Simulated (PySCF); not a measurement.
# C₂H₆Mg: electronic structure in real space, part 2 of 4

Aim: take C₂H₆Mg and see where an electron leaves and enters, localise its valence orbitals, pull one bond apart with RHF, UHF and CASSCF, compute its lowest excited states and analyse its density (charges, bond critical points, surface potential).

PySCF 2.14.0; Gaussian basis, gas phase. The steps go on from the part before.

## Step 4: Localised orbitals (BP86/def2-svp)

input.py reads:

```python
import numpy as np
from pyscf import gto, scf, dft, lo
from pyscf.data.elements import chemcore

def solve(mol, dm0=None, hcore=None):
    mf = (dft.UKS if mol.spin else dft.RKS)(mol, xc='bp86')
    mf.grids.level = 3
    mf = mf.density_fit(auxbasis='def2-universal-jkfit')
    mf.conv_tol, mf.max_cycle = 1e-8, 80
    if hcore is not None:
        mf.get_hcore = lambda *args: hcore
    mf.kernel(dm0)
    if not mf.converged:
        mf = mf.newton().run(mf.mo_coeff, mf.mo_occ, max_cycle=30)
    assert mf.converged, 'SCF not converged'
    return mf

mol = gto.M(atom='''
C      2.14129    -0.00138     0.00021
Mg    -0.00004     0.00207    -0.00035
C     -2.14124    -0.00081     0.00083
H      2.54362    -0.72278     0.71458
H      2.54382     0.97785     0.26760
H      2.54345    -0.25957    -0.98170
H     -2.54339     0.98052     0.26136
H     -2.54360    -0.72199     0.71529
H     -2.54376    -0.26572    -0.97914
''', basis='def2-svp', charge=0, spin=0, verbose=4)
mf = solve(mol)
occ_all = mf.mo_coeff[:, mf.mo_occ > 0]
occ = occ_all[:, chemcore(mol):]
loc = lo.ibo.ibo(mol, occ, iaos=lo.iao.iao(mol, occ_all))
fock, s = mf.get_fock(), mf.get_ovlp()
ortho = lo.orth_ao(mol, 'meta_lowdin')
ortho = lo.vec_lowdin(lo.iao.iao(mol, occ_all), s)
labels = lo.iao.reference_mol(mol).ao_labels(fmt=None)
vir = lo.vvo.livvo(mol, occ_all, mf.mo_coeff[:, mf.mo_occ == 0])
both = np.hstack([loc, vir])
p = (ortho.T @ s @ both) ** 2
pop = np.array([p[[l[0] == a for l in labels]].sum(0) for a in range(mol.natm)])
spd = np.array([[p[[l[0] == a and l[2][-1] == k for l in labels]].sum(0) for k in 'spd'] for a in range(mol.natm)])
eps = np.einsum('pi,pq,qi->i', both, fock, both)
for i in np.argsort(eps):
    top = np.argsort(-pop[:, i])[:3]
    print('%3d %s %9.4f Eh ' % (i + 1, 'occ' if i < loc.shape[1] else 'vir', eps[i]), '  '.join('%s%d %.3f' % (mol.atom_symbol(a), a + 1, pop[a, i]) for a in top))
np.savez('result.npz', c=both, nocc=loc.shape[1], pop=pop, spd=spd, eps=eps, e=mf.e_tot)
```

On the command line:

```console
$ OMP_NUM_THREADS=1 python input.py
```

The log of the run:

```text
[ENV] PYSCF_TMPDIR <dir>
[ENV] PYSCF_MAX_MEMORY 1650
[INPUT] verbose = 4
[INPUT] num. atoms = 9
[INPUT] num. electrons = 30
[INPUT] charge = 0
[INPUT] spin (= nelec alpha-beta = 2S) = 0
[INPUT] symmetry False subgroup None
[INPUT] Mole.unit = angstrom
[INPUT] Symbol           X                Y                Z      unit          X                Y                Z       unit  Magmom
[INPUT]  1 C      2.141290000000  -0.001380000000   0.000210000000 AA    4.046451653270  -0.002607822052   0.000396842486 Bohr   0.0
[INPUT]  2 Mg    -0.000040000000   0.002070000000  -0.000350000000 AA   -0.000075589045   0.003911733078  -0.000661404144 Bohr   0.0
[INPUT]  3 C     -2.141240000000  -0.000810000000   0.000830000000 AA   -4.046357166964  -0.001530678161   0.001568472683 Bohr   0.0
[INPUT]  4 H      2.543620000000  -0.722780000000   0.714580000000 AA    4.806745164966  -1.365856248313   1.350360494092 Bohr   0.0
[INPUT]  5 H      2.543820000000   0.977850000000   0.267600000000 AA    4.807123110191   1.847868690906   0.505690710934 Bohr   0.0
[INPUT]  6 H      2.543450000000  -0.259570000000  -0.981700000000 AA    4.806423911525  -0.490516210153  -1.855144136486 Bohr   0.0
[INPUT]  7 H     -2.543390000000   0.980520000000   0.261360000000 AA   -4.806310527958   1.852914259659   0.493898819916 Bohr   0.0
[INPUT]  8 H     -2.543600000000  -0.721990000000   0.715290000000 AA   -4.806707370444  -1.364363364675   1.351702199640 Bohr   0.0
[INPUT]  9 H     -2.543760000000  -0.265720000000  -0.979140000000 AA   -4.807009726624  -0.502138025819  -1.850306437607 Bohr   0.0

nuclear repulsion = 78.0740446852946
number of shells = 38
number of NR pGTOs = 126
number of NR cGTOs = 76
basis = def2-svp
ecp = {}

******** <class 'pyscf.df.df_jk.DFRKS'> ********
method = DFRKS
initial guess = minao
damping factor = 0
level_shift factor = 0
DIIS = <class 'pyscf.scf.diis.CDIIS'>
diis_start_cycle = 1
diis_space = 8
diis_damp = 0
SCF conv_tol = 1e-08
SCF conv_tol_grad = None
SCF max_cycles = 80
direct_scf = False
XC library pyscf.dft.libxc version 7.0.0
    S. Lehtola, C. Steigemann, M. J.T. Oliveira, and M. A.L. Marques.,  SoftwareX 7, 1–5 (2018)
XC functionals = bp86
    A. D. Becke.,  Phys. Rev. A 38, 3098 (1988)
    J. P. Perdew.,  Phys. Rev. B 33, 8822 (1986)
radial grids:
    Treutler-Ahlrichs [JCP 102, 346 (1995); DOI:10.1063/1.469408] (M4) radial grids

becke partition: Becke, JCP 88, 2547 (1988); DOI:10.1063/1.454033
pruning grids: <function nwchem_prune at 0xf96e0fd9b6a0>
grids dens level: 3
symmetrized grids: False
atomic radii adjust function: <function treutler_atomic_radii_adjust at 0xf96e0fde05e0>
small_rho_cutoff = 0
Set gradient conv threshold to 0.0001
Initial guess from minao.
tot grids = 105664
init E= -279.514605166004
  HOMO = -0.309146761214115  LUMO = -0.0846878200993322  gap/eV = 6.10784
cycle= 1 E= -279.600006851509  delta_E= -0.0854  |g|= 0.728  |ddm|= 2.97
  HOMO = -0.0789095396700064  LUMO = -0.000130721832934108  gap/eV = 2.14368
cycle= 2 E= -279.27958383509  delta_E= 0.32  |g|= 1.21  |ddm|= 2.44
  HOMO = -0.199976026493561  LUMO = -0.036060726767718  gap/eV = 4.46036
cycle= 3 E= -279.762566749013  delta_E= -0.483  |g|= 0.0277  |ddm|= 1.68
  HOMO = -0.194464697883148  LUMO = -0.0356943129659779  gap/eV = 4.32036
cycle= 4 E= -279.762898861752  delta_E= -0.000332  |g|= 0.00449  |ddm|= 0.065
  HOMO = -0.195158576518641  LUMO = -0.036403172705108  gap/eV = 4.31995
cycle= 5 E= -279.762904469169  delta_E= -5.61e-06  |g|= 0.00111  |ddm|= 0.00741
  HOMO = -0.195401325021244  LUMO = -0.0366521196865834  gap/eV = 4.31979
cycle= 6 E= -279.762904788368  delta_E= -3.19e-07  |g|= 0.0003  |ddm|= 0.00158
  HOMO = -0.195397554192915  LUMO = -0.0366568216736263  gap/eV = 4.31956
cycle= 7 E= -279.762904787749  delta_E= 6.19e-10  |g|= 0.000148  |ddm|= 0.000966
  HOMO = -0.195397573685623  LUMO = -0.0366584586745109  gap/eV = 4.31951
cycle= 8 E= -279.762904789846  delta_E= -2.1e-09  |g|= 4.57e-05  |ddm|= 0.000214
  HOMO = -0.195400106817822  LUMO = -0.0366616278670118  gap/eV = 4.31949
Extra cycle  E= -279.76290479171  delta_E= -1.86e-09  |g|= 9.57e-05  |ddm|= 0.000163
converged SCF energy = -279.76290479171
 Iterative localization: IB/P4/2x2, 8 iter; Final gradient 5.61e-10
 Iterative localization: IB/P4/2x2, 6 iter; Final gradient 1.22e-10
  1 occ   -2.9091 Eh  Mg2 1.000  C3 0.000  C1 0.000
  2 occ   -1.7245 Eh  Mg2 1.000  H5 0.000  H7 0.000
  3 occ   -1.7245 Eh  Mg2 1.000  H8 0.000  H4 0.000
  4 occ   -1.7088 Eh  Mg2 1.000  C1 0.000  C3 0.000
  7 occ   -0.4012 Eh  C3 0.565  H7 0.434  H9 0.000
  9 occ   -0.4011 Eh  C1 0.565  H5 0.434  H4 0.000
  6 occ   -0.4010 Eh  C3 0.565  H8 0.434  H9 0.000
  8 occ   -0.4010 Eh  C1 0.565  H6 0.434  H4 0.000
  5 occ   -0.4010 Eh  C1 0.565  H4 0.434  H6 0.000
 10 occ   -0.4009 Eh  C3 0.565  H9 0.434  H8 0.000
 11 occ   -0.2488 Eh  C3 0.806  Mg2 0.184  C1 0.011
 12 occ   -0.2487 Eh  C1 0.806  Mg2 0.184  C3 0.011
 16 vir    0.0110 Eh  Mg2 0.631  C3 0.184  C1 0.184
 14 vir    0.3205 Eh  H9 0.564  C3 0.436  H8 0.000
 15 vir    0.3205 Eh  H7 0.563  C3 0.436  H9 0.000
 19 vir    0.3205 Eh  H4 0.564  C1 0.436  H6 0.000
 18 vir    0.3205 Eh  H6 0.564  C1 0.436  H4 0.000
 17 vir    0.3205 Eh  H8 0.564  C3 0.436  H9 0.000
 13 vir    0.3206 Eh  H5 0.564  C1 0.436  H4 0.000
```

Wall time 10 s (1 thread of Arm Neoverse N1, shared host); peak memory 0.33 GiB.

## Step 5: Analysis of result.npz

Intrinsic bond orbitals (IBO), occupied:

- σ bond C3–H7 (C3 56 %, H7 43 %; −10.9 eV)
- σ bond C1–H5 (C1 56 %, H5 43 %; −10.9 eV)
- σ bond C3–H8 (C3 56 %, H8 43 %; −10.9 eV)
- σ bond C1–H6 (C1 56 %, H6 43 %; −10.9 eV)
- σ bond C1–H4 (C1 56 %, H4 43 %; −10.9 eV)
- σ bond C3–H9 (C3 56 %, H9 43 %; −10.9 eV)
- very polar σ bond C3–Mg2 (C3 81 %, Mg2 18 %; −6.8 eV)
- very polar σ bond C1–Mg2 (C1 81 %, Mg2 18 %; −6.8 eV)

## Step 6: Stretching a bond (def2-svp)

input.py reads:

```python
import numpy as np
from pyscf import gto, scf, mcscf

mol = gto.M(atom='''
C      2.14129    -0.00138     0.00021
Mg    -0.00004     0.00207    -0.00035
C     -2.14124    -0.00081     0.00083
H      2.54362    -0.72278     0.71458
H      2.54382     0.97785     0.26760
H      2.54345    -0.25957    -0.98170
H     -2.54339     0.98052     0.26136
H     -2.54360    -0.72199     0.71529
H     -2.54376    -0.26572    -0.97914
''', basis='def2-svp', charge=0, spin=0, verbose=4)
# stretch the bond between atoms 1 and 2, from long to short, fragments rigid
a, b, move = 0, 1, [1, 2, 6, 7, 8]
xyz = mol.atom_coords(unit='Angstrom')
u = xyz[b] - xyz[a]
r0 = np.linalg.norm(u)
rows, last, dm_u = [], None, None
for r in [6.08, 4.77, 3.91, 3.36, 2.93, 2.6, 2.39, 2.17, 2.0]:
    new = xyz.copy()
    new[move] += u / r0 * (r - r0)
    m = mol.set_geom_(new, unit='Angstrom', inplace=False)
    rhf = scf.RHF(m).density_fit(auxbasis='def2-universal-jkfit').run()
    uhf = scf.UHF(m).density_fit(auxbasis='def2-universal-jkfit').newton()
    if dm_u is None:
        c = rhf.mo_coeff
        h = m.nelectron // 2 - 1
        ca, cb = c.copy(), c.copy()
        ca[:, h], cb[:, h] = (c[:, h] + c[:, h + 1]) / 2**.5, (c[:, h] - c[:, h + 1]) / 2**.5
        dm_u = np.array([x[:, :h + 1] @ x[:, :h + 1].T for x in (ca, cb)])
    uhf.kernel(dm0=dm_u)
    for _ in range(3):
        c, _, stable, _ = uhf.stability(return_status=True)
        if stable:
            break
        uhf.kernel(c, uhf.mo_occ)
    dm_u = uhf.make_rdm1()
    mc = mcscf.CASSCF(rhf, 2, 2)
    mc.natorb = True
    mc.fix_spin_(ss=0)
    guess = mcscf.addons.make_natural_orbitals(uhf)[1] if last is None else mcscf.project_init_guess(mc, last.mo_coeff, last.mol)
    mc.kernel(guess)
    last = mc
    act = slice(mc.ncore, mc.ncore + mc.ncas)
    print('r %.3f  RHF %.6f  UHF %.6f  <S^2> %.3f  CASSCF %.6f  occupations' % (r, rhf.e_tot, uhf.e_tot, uhf.spin_square()[0], mc.e_tot), mc.mo_occ[act].round(4))
    rows.append((new, rhf.e_tot, uhf.e_tot, uhf.spin_square()[0], mc.e_tot, mc.mo_occ[act], mc.mo_coeff[:, act], dm_u[0] - dm_u[1], rhf.converged and uhf.converged and mc.converged))
    np.savez('result.npz', **{k: [row[i] for row in rows] for i, k in enumerate('xyz rhf uhf s2 cas occ c spin ok'.split())})
```

On the command line:

```console
$ OMP_NUM_THREADS=1 python input.py
```

The log of the run:

```text
[ENV] PYSCF_TMPDIR <dir>
[ENV] PYSCF_MAX_MEMORY 1650
[INPUT] verbose = 4
[INPUT] num. atoms = 9
[INPUT] num. electrons = 30
[INPUT] charge = 0
[INPUT] spin (= nelec alpha-beta = 2S) = 0
[INPUT] symmetry False subgroup None
[INPUT] Mole.unit = angstrom
[INPUT] Symbol           X                Y                Z      unit          X                Y                Z       unit  Magmom
[INPUT]  1 C      2.141290000000  -0.001380000000   0.000210000000 AA    4.046451653270  -0.002607822052   0.000396842486 Bohr   0.0
[INPUT]  2 Mg    -0.000040000000   0.002070000000  -0.000350000000 AA   -0.000075589045   0.003911733078  -0.000661404144 Bohr   0.0
[INPUT]  3 C     -2.141240000000  -0.000810000000   0.000830000000 AA   -4.046357166964  -0.001530678161   0.001568472683 Bohr   0.0
[INPUT]  4 H      2.543620000000  -0.722780000000   0.714580000000 AA    4.806745164966  -1.365856248313   1.350360494092 Bohr   0.0
[INPUT]  5 H      2.543820000000   0.977850000000   0.267600000000 AA    4.807123110191   1.847868690906   0.505690710934 Bohr   0.0
[INPUT]  6 H      2.543450000000  -0.259570000000  -0.981700000000 AA    4.806423911525  -0.490516210153  -1.855144136486 Bohr   0.0
[INPUT]  7 H     -2.543390000000   0.980520000000   0.261360000000 AA   -4.806310527958   1.852914259659   0.493898819916 Bohr   0.0
[INPUT]  8 H     -2.543600000000  -0.721990000000   0.715290000000 AA   -4.806707370444  -1.364363364675   1.351702199640 Bohr   0.0
[INPUT]  9 H     -2.543760000000  -0.265720000000  -0.979140000000 AA   -4.807009726624  -0.502138025819  -1.850306437607 Bohr   0.0

nuclear repulsion = 78.0740446852946
number of shells = 38
number of NR pGTOs = 126
number of NR cGTOs = 76
basis = def2-svp
ecp = {}
New geometry
   1 C      2.141290000000  -0.001380000000   0.000210000000 AA    4.046451653270  -0.002607822052   0.000396842486 Bohr
   2 Mg    -3.938701900875   0.008415768078  -0.001380037717 AA   -7.443067878958   0.015903496795  -0.002607893327 Bohr
   3 C     -6.079901900875   0.005535768078  -0.000200037717 AA  -11.489349456877   0.010461085556  -0.000378016500 Bohr
   4 H      2.543620000000  -0.722780000000   0.714580000000 AA    4.806745164966  -1.365856248313   1.350360494092 Bohr
   5 H      2.543820000000   0.977850000000   0.267600000000 AA    4.807123110191   1.847868690906   0.505690710934 Bohr
   6 H      2.543450000000  -0.259570000000  -0.981700000000 AA    4.806423911525  -0.490516210153  -1.855144136486 Bohr
   7 H     -6.482051900875   0.986865768078   0.260329962283 AA  -12.249302817870   1.864906023376   0.491952330733 Bohr
   8 H     -6.482261900875  -0.715644231922   0.714259962283 AA  -12.249699660357  -1.352371600958   1.349755710457 Bohr
   9 H     -6.482421900875  -0.259374231922  -0.980170037717 AA  -12.250002016537  -0.490146262102  -1.852252926790 Bohr

******** <class 'pyscf.df.df_jk.DFRHF'> ********
method = DFRHF
initial guess = minao
damping factor = 0
level_shift factor = 0
DIIS = <class 'pyscf.scf.diis.CDIIS'>
diis_start_cycle = 1
diis_space = 8
diis_damp = 0
SCF conv_tol = 1e-09
SCF conv_tol_grad = None
SCF max_cycles = 50
direct_scf = False
Set gradient conv threshold to 3.16228e-05
[... 1 set-up line as earlier in the session ...]
******** <class 'pyscf.df.df.DF'> ********
auxbasis = def2-universal-jkfit
init E= -278.306720100407
[... the frontier-level lines of each cycle are left out ...]
cycle= 1 E= -278.335111404403  delta_E= -0.0284  |g|= 0.405  |ddm|= 2.65
cycle= 2 E= -278.031924883966  delta_E= 0.303  |g|= 0.846  |ddm|= 2.34
cycle= 3 E= -278.432480979115  delta_E= -0.401  |g|= 0.154  |ddm|= 2.18
cycle= 4 E= -278.447729875207  delta_E= -0.0152  |g|= 0.207  |ddm|= 0.797
cycle= 5 E= -278.455867055929  delta_E= -0.00814  |g|= 0.155  |ddm|= 0.134
cycle= 6 E= -278.459593762068  delta_E= -0.00373  |g|= 0.123  |ddm|= 0.0709
cycle= 7 E= -278.465443838428  delta_E= -0.00585  |g|= 0.0331  |ddm|= 0.156
cycle= 8 E= -278.465896002191  delta_E= -0.000452  |g|= 0.000987  |ddm|= 0.0504
cycle= 9 E= -278.465896946487  delta_E= -9.44e-07  |g|= 0.000997  |ddm|= 0.00637
cycle= 10 E= -278.465897373775  delta_E= -4.27e-07  |g|= 6.54e-05  |ddm|= 0.00172
cycle= 11 E= -278.465897377828  delta_E= -4.05e-09  |g|= 8.07e-06  |ddm|= 0.000268
cycle= 12 E= -278.465897377905  delta_E= -7.75e-11  |g|= 4.46e-06  |ddm|= 3.85e-05
Extra cycle  E= -278.465897377892  delta_E= 1.36e-11  |g|= 7.22e-06  |ddm|= 1.66e-05
converged SCF energy = -278.465897377892

******** <class 'pyscf.soscf.newton_ah.SecondOrderDFUHF'> ********
method = SecondOrderDFUHF
initial guess = minao
damping factor = 0
level_shift factor = 0
DIIS = <class 'pyscf.scf.diis.CDIIS'>
diis_start_cycle = 1
diis_space = 8
diis_damp = 0
SCF conv_tol = 1e-09
SCF conv_tol_grad = None
SCF max_cycles = 50
direct_scf = False
number electrons alpha = 15  beta = 15
******** <class 'pyscf.df.df_jk.DFUHF'> Newton solver flags ********
SCF tol = 1e-09
conv_tol_grad = None
max. SCF cycles = 50
direct_scf = False
max_cycle_inner = 12
max_stepsize = 0.05
ah_start_tol = 1e+09
ah_level_shift = 0
ah_conv_tol = 1e-12
ah_lindep = 1e-14
ah_start_cycle = 1
ah_max_cycle = 40
ah_grad_trust_region = 2.5
kf_interval = 4
kf_trust_region = 5
canonicalization = True
Set conv_tol_grad to 3.16228e-05
******** <class 'pyscf.df.df.DF'> ********
auxbasis = def2-universal-jkfit
Initial guess E= -278.602225784658  |g|= 0.055515
macro= 0  E= -278.607380751901  delta_E= -0.00515497  |g|= 3.74234e-05  4 KF 15 JK
macro= 1  E= -278.607380751907  delta_E= -6.36646e-12  |g|= 5.14528e-06  1 KF 2 JK
Canonicalize SCF orbitals
macro X = 2  E=-278.607380751907  |g|= 5.14528e-06  total 6 KF 20 JK
converged SCF energy = -278.607380751907  <S^2> = 1.0170826  2S+1 = 2.2512953
uhf_internal: lowest eigs of H = [0.18221191 0.18226067 0.21193244]
<class 'pyscf.soscf.newton_ah.SecondOrderDFUHF'> wavefunction is stable in the internal stability analysis

******** <class 'pyscf.mcscf.df.DFCASSCF'> ********
CAS (1e+1e, 2o), ncore = 14, nvir = 60
max_cycle_macro = 50
max_cycle_micro = 4
conv_tol = 1e-07
conv_tol_grad = None
orbital rotation max_stepsize = 0.02
orbital rotation threshold for CI restart = 0.01
augmented hessian ah_max_cycle = 30
augmented hessian ah_conv_tol = 1e-12
augmented hessian ah_linear dependence = 1e-14
augmented hessian ah_level shift = 1e-08
augmented hessian ah_start_tol = 2.5
augmented hessian ah_start_cycle = 3
augmented hessian ah_grad_trust_region = 3
kf_trust_region = 3
kf_interval = 4
ci_response_space = 4
ci_grad_trust_region = 3
with_dep4 0
natorb = True
...
SCF conv_tol = 1e-09
SCF conv_tol_grad = None
SCF max_cycles = 50
direct_scf = False
number electrons alpha = 15  beta = 15
******** <class 'pyscf.df.df_jk.DFUHF'> Newton solver flags ********
SCF tol = 1e-09
conv_tol_grad = None
max. SCF cycles = 50
direct_scf = False
max_cycle_inner = 12
max_stepsize = 0.05
ah_start_tol = 1e+09
ah_level_shift = 0
ah_conv_tol = 1e-12
ah_lindep = 1e-14
ah_start_cycle = 1
ah_max_cycle = 40
ah_grad_trust_region = 2.5
kf_interval = 4
kf_trust_region = 5
canonicalization = True
Set conv_tol_grad to 3.16228e-05
******** <class 'pyscf.df.df.DF'> ********
auxbasis = def2-universal-jkfit
Initial guess E= -278.67823239823  |g|= 0.0121765
macro= 0  E= -278.678418067589  delta_E= -0.000185669  |g|= 1.69943e-05  3 KF 10 JK
macro= 1  E= -278.67841806759  delta_E= -1.7053e-12  |g|= 8.0874e-06  1 KF 2 JK
Canonicalize SCF orbitals
macro X = 2  E=-278.67841806759  |g|= 8.0874e-06  total 5 KF 15 JK
converged SCF energy = -278.67841806759  <S^2> = 3.5527137e-15  2S+1 = 1
uhf_internal: lowest eigs of H = [0.44856409 0.45400152 0.45404293]
<class 'pyscf.soscf.newton_ah.SecondOrderDFUHF'> wavefunction is stable in the internal stability analysis

******** <class 'pyscf.mcscf.df.DFCASSCF'> ********
CAS (1e+1e, 2o), ncore = 14, nvir = 60
max_cycle_macro = 50
max_cycle_micro = 4
conv_tol = 1e-07
conv_tol_grad = None
orbital rotation max_stepsize = 0.02
orbital rotation threshold for CI restart = 0.01
augmented hessian ah_max_cycle = 30
augmented hessian ah_conv_tol = 1e-12
augmented hessian ah_linear dependence = 1e-14
augmented hessian ah_level shift = 1e-08
augmented hessian ah_start_tol = 2.5
augmented hessian ah_start_cycle = 3
augmented hessian ah_grad_trust_region = 3
kf_trust_region = 3
kf_interval = 4
ci_response_space = 4
ci_grad_trust_region = 3
with_dep4 0
natorb = True
canonicalization = True
sorting_mo_energy = False
ao2mo_level = 2
internal_rotation = False
******** <class 'pyscf.fci.addons.SpinPenaltyFCISolver'> ********
max. cycles = 50
conv_tol = 1e-08
davidson only = True
linear dependence = 1e-12
level shift = 0.001
max iter space = 12
nroots = 1
pspace_size = 400
spin = None
DFCASCI/DFCASSCF: density fitting for JK matrix and 2e integral transformation
CASCI E = -278.679539462469  S^2 = 0.0000000
Set conv_tol_grad to 0.000316228
macro iter   1 ( 14 JK    4 micro), CASSCF E = -278.692261838440  dE = -1.27223760e-02  S^2 = 0.0000000
               |grad[o]|=0.312  |grad[c]|=0.0111  |ddm|=0.0444  |maxRot[o]|=0.0633
macro iter   2 ( 11 JK    4 micro), CASSCF E = -278.692271269182  dE = -9.43074167e-06  S^2 = 0.0000000
               |grad[o]|=0.00382  |grad[c]|=0.000223  |ddm|=0.00344  |maxRot[o]|=0.00516
macro iter   3 (  3 JK    1 micro), CASSCF E = -278.692271290812  dE = -2.16307399e-08  S^2 = 0.0000000
               |grad[o]|=0.000145  |grad[c]|=5.61e-05  |ddm|=0.000109  |maxRot[o]|=0.000272
1-step CASSCF converged in   3 macro ( 28 JK   9 micro) steps
CASSCF canonicalization
Natural occ [1.97700391 0.02299609]
Natural orbital (expansion on meta-Lowdin AOs) in CAS space
               #1        #2
0 C 1s          -0.00814   0.00055
0 C 2s          -0.43076  -0.26553
0 C 3s          -0.05397   0.20793
0 C 2px          0.78921   0.31693
0 C 2py         -0.00033  -0.00011
0 C 2pz         -0.00006  -0.00003
0 C 3px          0.09576  -0.42524
0 C 3py         -0.00008   0.00015
0 C 3pz         -0.00000   0.00005
0 C 3dxy         0.00007   0.00005
0 C 3dyz        -0.00001  -0.00001
0 C 3dz^2        0.00910   0.07258
0 C 3dxz        -0.00001   0.00003
0 C 3dx2-y2     -0.01575  -0.12571
1 Mg 1s         -0.00000  -0.00061
1 Mg 2s         -0.00351  -0.00011
1 Mg 3s         -0.37308   0.61118
1 Mg 4s          0.02985  -0.10972
1 Mg 2px        -0.00436  -0.00372
1 Mg 2py         0.00000   0.00002
1 Mg 2pz         0.00000  -0.00000
1 Mg 3px        -0.09049   0.25454
1 Mg 3py         0.00008  -0.00048
1 Mg 3pz        -0.00003   0.00012
1 Mg 4px         0.06493  -0.14295
1 Mg 4py        -0.00001  -0.00004
1 Mg 4pz         0.00000   0.00000
1 Mg 3dxy       -0.00006   0.00016
1 Mg 3dyz       -0.00000  -0.00001
1 Mg 3dz^2       0.00855  -0.03632
1 Mg 3dxz        0.00003  -0.00006
1 Mg 3dx2-y2    -0.01476   0.06280
2 C 1s           0.00026  -0.00037
2 C 2s           0.07052  -0.11822
2 C 3s           0.03540  -0.10773
2 C 2px          0.12620  -0.20180
2 C 2py          0.00006  -0.00017
2 C 2pz         -0.00001  -0.00000
2 C 3px          0.05039  -0.14401
2 C 3py          0.00007  -0.00026
2 C 3pz          0.00001  -0.00002
2 C 3dxy        -0.00000   0.00001
2 C 3dyz         0.00000  -0.00000
2 C 3dz^2       -0.00307   0.00872
2 C 3dxz        -0.00002   0.00006
2 C 3dx2-y2      0.00536  -0.01523
3 H 1s          -0.01197   0.03740
3 H 2s           0.00149  -0.02136
3 H 2px          0.00957  -0.05030
3 H 2py          0.00028   0.00240
3 H 2pz         -0.00027  -0.00236
4 H 1s          -0.01192   0.03710
4 H 2s           0.00153  -0.02145
4 H 2px          0.00959  -0.05034
4 H 2py         -0.00040  -0.00321
4 H 2pz         -0.00012  -0.00088
5 H 1s          -0.01194   0.03725
5 H 2s           0.00152  -0.02141
5 H 2px          0.00958  -0.05032
5 H 2py          0.00011   0.00087
5 H 2pz          0.00038   0.00325
6 H 1s           0.00755  -0.01879
6 H 2s           0.01520  -0.04535
6 H 2px          0.00057   0.00127
6 H 2py         -0.00165   0.00607
6 H 2pz         -0.00043   0.00158
7 H 1s           0.00757  -0.01879
7 H 2s           0.01512  -0.04513
7 H 2px          0.00057   0.00126
7 H 2py          0.00123  -0.00452
7 H 2pz         -0.00120   0.00444
8 H 1s           0.00762  -0.01887
8 H 2s           0.01515  -0.04519
8 H 2px          0.00059   0.00122
8 H 2py          0.00045  -0.00165
8 H 2pz          0.00165  -0.00609
<CAS-nat-orb|mo-hf>  15     14       0.71521227
<CAS-nat-orb|mo-hf>  15     15       0.61620901
<CAS-nat-orb|mo-hf>  16     16       0.42252051
<CAS-nat-orb|mo-hf>  16     20      -0.53983039
<CAS-nat-orb|mo-hf>  16     40      -0.45967402
CASSCF energy = -278.692271290812
CASCI E = -278.692271290812  E(CI) = -1.40251938477923  S^2 = 0.0000000
r 2.000  RHF -278.678418  UHF -278.678418  <S^2> 0.000  CASSCF -278.692271  occupations [1.977 0.023]
```

It took 2.8 min on 1 thread of Arm Neoverse N1, shared host; peak memory 0.27 GiB.

(Part 2 of 4 ends here.)
